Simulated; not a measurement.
Chalcopyrite CdGeAs₂ was calculated with r²SCAN+rVV10 (PAW).

Run with plane-wave cutoff 560 eV, 8×8×8 k mesh, Fermi–Dirac smearing 0.01 eV, scalar-relativistic PAW data made under PBE.

Response to compression and expansion:

Shape and atoms are relaxed at each volume.

| V (Å³/atom) | P (GPa) | direct gap at Γ (eV) | c (Å) | a (Å) |
|---|---|---|---|---|
| 23.928 | 2.88 | 0.396 | 11.058 | 5.884 |
| 24.426 | 1.36 | 0.277 | 11.149 | 5.921 |
| 24.925 | 0.00 | 0.162 | 11.235 | 5.958 |
| 25.423 | -1.21 | 0.054 | 11.324 | 5.993 |
| 25.922 | -2.28 | 0.050 | 11.407 | 6.030 |

The gap at Γ shrinks almost evenly on expansion down to 0.054 eV. The steady trend implies that it then closes and reopens with the band order inverted, so the 0.050 eV at the largest volume is the size of an inverted gap, not a levelling off.

Measured, for comparison: band gap 0.57 eV (temperature not stated, not corrected to a static lattice, direct; as tabulated in Rashkeev et al. (1999), arXiv:cond-mat/9809378).

Spin–orbit coupling is not included.
